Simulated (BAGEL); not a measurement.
# C4H9Cl (2-chloro-2-methylpropane): HF/cc-pVDZ (density fitting with cc-pvqz-jkfit)

Aim: the vertical singlet–triplet gap of C4H9Cl (2-chloro-2-methylpropane) at HF/cc-pVDZ (density fitting with cc-pvqz-jkfit), from 2 runs. 

The calculation is run with BAGEL 1.2.2.

4 further runs of the same task are left out: 3 that didn't finish, 1 set aside as unsound or not needed. Runs told in other sessions of the task aren't counted.

**The experiment to reproduce.**

From NIST CCCBDB, for the gas: dipole moment 2.13 D.

How close the calculation comes is told below.

**1. The structure to begin with**

C4H9Cl has 14 atoms, charge 0, and is taken as a singlet. SMILES: `CC(C)(C)Cl`. The coordinates come from a PBE0-D4/def2-TZVP relaxation.

Bond lengths: C1–C2 1.516 Å, C2–C3 1.516 Å, C2–C4 1.516 Å, C2–Cl5 1.821 Å, C1–H6 1.091 Å, C1–H7 1.091 Å, C1–H8 1.094 Å, C3–H9 1.091 Å, C3–H10 1.091 Å, C3–H11 1.094 Å, C4–H12 1.094 Å, C4–H13 1.091 Å, C4–H14 1.091 Å. Some angles: C1–C2–C3 111.5°, C1–C2–C4 111.5°, C1–C2–Cl5 107.3°, C3–C2–C4 111.5°, C3–C2–Cl5 107.3°, C4–C2–Cl5 107.3°, C2–C1–H6 111.0°, C2–C1–H7 111.0°, C2–C1–H8 109.4°, C2–C3–H9 111.0°.

**2. A single-point energy at HF/cc-pVDZ (density fitting with cc-pvqz-jkfit)**

File input.json:

```json
{ "bagel": [

{
  "title": "molecule",
  "basis": "cc-pvdz.json",
  "df_basis": "cc-pvqz-jkfit",
  "angstrom": true,
  "geometry": [
    { "atom": "C", "xyz": [   -1.325910,    0.550750,    0.216490 ] },
    { "atom": "C", "xyz": [    0.118880,    0.274420,   -0.149880 ] },
    { "atom": "C", "xyz": [    0.968360,    0.029210,    1.081490 ] },
    { "atom": "C", "xyz": [    0.233390,   -0.866490,   -1.141460 ] },
    { "atom": "Cl", "xyz": [    0.766190,    1.768450,   -0.965930 ] },
    { "atom": "H", "xyz": [   -1.400450,    1.399320,    0.897950 ] },
    { "atom": "H", "xyz": [   -1.919640,    0.767030,   -0.672740 ] },
    { "atom": "H", "xyz": [   -1.750110,   -0.328540,    0.710670 ] },
    { "atom": "H", "xyz": [    0.912000,    0.874080,    1.769260 ] },
    { "atom": "H", "xyz": [    2.013220,   -0.127740,    0.810070 ] },
    { "atom": "H", "xyz": [    0.607350,   -0.864120,    1.600060 ] },
    { "atom": "H", "xyz": [   -0.146780,   -1.785000,   -0.684180 ] },
    { "atom": "H", "xyz": [    1.272490,   -1.029390,   -1.430860 ] },
    { "atom": "H", "xyz": [   -0.348990,   -0.661980,   -2.040930 ] }
  ]
},
{ "title": "hf" },
{ "title": "print", "file": "orbitals.molden", "orbitals": true }

]}
```

The basis set cc-pVDZ is read from a file made from the Basis Set Exchange's data (not shown).

Command:

```console
BAGEL_NUM_THREADS=1 BAGEL input.json > input.out
```

Log:

```text
* using 1 threads per process

  ===============================================================
  ===============================================================

  *** Geometry ***

  { "atom" : "C", "xyz" : [     -2.505607,      1.040767,      0.409107 ] },
  { "atom" : "C", "xyz" : [      0.224651,      0.518579,     -0.283232 ] },
  { "atom" : "C", "xyz" : [      1.829935,      0.055199,      2.043720 ] },
  { "atom" : "C", "xyz" : [      0.441043,     -1.637429,     -2.157047 ] },
  { "atom" : "Cl", "xyz" : [      1.447889,      3.341886,     -1.825343 ] },
  { "atom" : "H", "xyz" : [     -2.646467,      2.644332,      1.696880 ] },
  { "atom" : "H", "xyz" : [     -3.627594,      1.449477,     -1.271294 ] },
  { "atom" : "H", "xyz" : [     -3.307229,     -0.620851,      1.342972 ] },
  { "atom" : "H", "xyz" : [      1.723430,      1.651772,      3.343417 ] },
  { "atom" : "H", "xyz" : [      3.804434,     -0.241394,      1.530810 ] },
  { "atom" : "H", "xyz" : [      1.147725,     -1.632950,      3.023675 ] },
  { "atom" : "H", "xyz" : [     -0.277374,     -3.373161,     -1.292913 ] },
  { "atom" : "H", "xyz" : [      2.404658,     -1.945265,     -2.703934 ] },
  { "atom" : "H", "xyz" : [     -0.659496,     -1.250961,     -3.856799 ] },

  Number of auxiliary basis functions:     1031

  Since a DF basis is specified, we compute 2- and 3-index integrals:
    o Being stored without compression. Storage requirement is 0.117 GB

  Number of basis functions:      119
  Number of electrons      :       50

    * METHOD: MOLECULE                             1.86

  *** RHF ***

  === Nuclear Repulsion ===
   242.0863189756

      * DIIS with orbital gradients will be used.

  === RHF iteration (cc-pvdz.json) ===
      0       -616.04202402          0.01158475           0.46
      1       -616.21832317          0.00398758           0.46
      2       -616.23713304          0.00125200           0.44
      3       -616.23893188          0.00021741           0.46
      4       -616.23898816          0.00005623           0.48
      5       -616.23899215          0.00001344           0.48
      6       -616.23899247          0.00000480           0.47
      7       -616.23899252          0.00000129           0.47
      8       -616.23899253          0.00000031           0.47
      9       -616.23899253          0.00000007           0.47
     10       -616.23899253          0.00000003           0.47
     11       -616.23899253          0.00000001           0.46
    * SCF iteration converged.

    * Permanent dipole moment:
           (    0.342303,     0.790092,    -0.431559) a.u.

    * METHOD: HF                                   6.38

    * METHOD: PRINT                                0.02

  ===============================================================
```

It took 8.7 s on 1 thread of Arm Neoverse V2, shared host; peak memory 0.33 GiB.

**3. The triplet at the same level**

File job.json:

```json
{ "bagel" : [

{
  "title" : "molecule",
  "basis" : "cc-pvdz.json",
  "df_basis" : "cc-pvqz-jkfit",
  "angstrom" : true,
  "geometry" : [
    { "atom" : "C", "xyz" : [      -1.325910,       0.550750,       0.216490 ] },
    { "atom" : "C", "xyz" : [       0.118880,       0.274420,      -0.149880 ] },
    { "atom" : "C", "xyz" : [       0.968360,       0.029210,       1.081490 ] },
    { "atom" : "C", "xyz" : [       0.233390,      -0.866490,      -1.141460 ] },
    { "atom" : "Cl", "xyz" : [       0.766190,       1.768450,      -0.965930 ] },
    { "atom" : "H", "xyz" : [      -1.400450,       1.399320,       0.897950 ] },
    { "atom" : "H", "xyz" : [      -1.919640,       0.767030,      -0.672740 ] },
    { "atom" : "H", "xyz" : [      -1.750110,      -0.328540,       0.710670 ] },
    { "atom" : "H", "xyz" : [       0.912000,       0.874080,       1.769260 ] },
    { "atom" : "H", "xyz" : [       2.013220,      -0.127740,       0.810070 ] },
    { "atom" : "H", "xyz" : [       0.607350,      -0.864120,       1.600060 ] },
    { "atom" : "H", "xyz" : [      -0.146780,      -1.785000,      -0.684180 ] },
    { "atom" : "H", "xyz" : [       1.272490,      -1.029390,      -1.430860 ] },
    { "atom" : "H", "xyz" : [      -0.348990,      -0.661980,      -2.040930 ] }
  ]
},

{
  "title" : "uhf",
  "nopen" : 2
},

{
  "title" : "print",
  "file" : "orbitals.molden",
  "orbitals" : true
}

]}
```

The basis set cc-pVDZ is read from a file made from the Basis Set Exchange's data (not shown).

Command:

```console
BAGEL_NUM_THREADS=1 BAGEL job.json > job.out
```

Log:

```text
* using 1 threads per process

  ===============================================================
  ===============================================================

  *** Geometry ***

  { "atom" : "C", "xyz" : [     -2.505607,      1.040767,      0.409107 ] },
  { "atom" : "C", "xyz" : [      0.224651,      0.518579,     -0.283232 ] },
  { "atom" : "C", "xyz" : [      1.829935,      0.055199,      2.043720 ] },
  { "atom" : "C", "xyz" : [      0.441043,     -1.637429,     -2.157047 ] },
  { "atom" : "Cl", "xyz" : [      1.447889,      3.341886,     -1.825343 ] },
  { "atom" : "H", "xyz" : [     -2.646467,      2.644332,      1.696880 ] },
  { "atom" : "H", "xyz" : [     -3.627594,      1.449477,     -1.271294 ] },
  { "atom" : "H", "xyz" : [     -3.307229,     -0.620851,      1.342972 ] },
  { "atom" : "H", "xyz" : [      1.723430,      1.651772,      3.343417 ] },
  { "atom" : "H", "xyz" : [      3.804434,     -0.241394,      1.530810 ] },
  { "atom" : "H", "xyz" : [      1.147725,     -1.632950,      3.023675 ] },
  { "atom" : "H", "xyz" : [     -0.277374,     -3.373161,     -1.292913 ] },
  { "atom" : "H", "xyz" : [      2.404658,     -1.945265,     -2.703934 ] },
  { "atom" : "H", "xyz" : [     -0.659496,     -1.250961,     -3.856799 ] },

  Number of auxiliary basis functions:     1031

  Since a DF basis is specified, we compute 2- and 3-index integrals:
    o Being stored without compression. Storage requirement is 0.117 GB

  Number of basis functions:      119
  Number of electrons      :       50

    * METHOD: MOLECULE                             1.72

  *** Open-shell HF ***

  === Nuclear Repulsion ===
   242.0863189756

      * DIIS with orbital gradients will be used.

  === UHF iteration (cc-pvdz.json) ===
      0       -615.74354488          0.02283965           0.91
      1       -615.92983488          0.00934850           0.90
      2       -615.96663951          0.00582563           0.90
      3       -615.97913896          0.00176439           0.90
      4       -615.98656592          0.00092554           0.91
      5       -615.98840966          0.00039945           0.90
      6       -615.98892297          0.00007043           0.90
      7       -615.98894308          0.00002083           0.91
      8       -615.98894853          0.00001005           0.90
      9       -615.98895166          0.00000474           0.90
     10       -615.98895265          0.00000251           0.90
     11       -615.98895299          0.00000119           0.91
     12       -615.98895305          0.00000075           0.91
     13       -615.98895306          0.00000046           0.90
     14       -615.98895306          0.00000035           0.90
     15       -615.98895306          0.00000027           0.91
     16       -615.98895306          0.00000016           0.91
     17       -615.98895306          0.00000009           0.91
     18       -615.98895306          0.00000004           0.92
     19       -615.98895306          0.00000002           0.90
     20       -615.98895306          0.00000001           0.90
     21       -615.98895306          0.00000001           0.90
    * SCF iteration converged.

    * S^2 (UHF) is 2.0164

    * Permanent dipole moment:
           (   -0.011584,     0.077287,    -0.032201) a.u.

    * METHOD: UHF                                 20.69

    * METHOD: PRINT                                0.02

  ===============================================================
```

Run time: 23 s. Hardware: 1 thread of Arm Neoverse V2, shared host; peak memory 0.33 GiB.

**4. Outcome**

Level: HF/cc-pVDZ (density fitting with cc-pvqz-jkfit).

| quantity | value |
| --- | --- |
| singlet: total energy | -616.23899 Eh |
| singlet: dipole moment | 2.45 D |
| singlet: HOMO energy | -11.45 eV |
| singlet: LUMO energy | 4.64 eV |
| singlet: HOMO–LUMO gap | 16.09 eV |
| triplet: total energy | -615.98895 Eh |
| triplet: dipole moment | 0.21 D |
| triplet: ⟨S²⟩ | 2.016 |
| vertical energy of the triplet above the singlet | 6.804 eV |

In words: At this shape the triplet lies 6.80 eV (656 kJ/mol) above the singlet. At HF/cc-pVDZ: Experiment gives 2.13 D for the dipole moment (NIST CCCBDB), so the computed value is 0.32 D (15 %) too high.
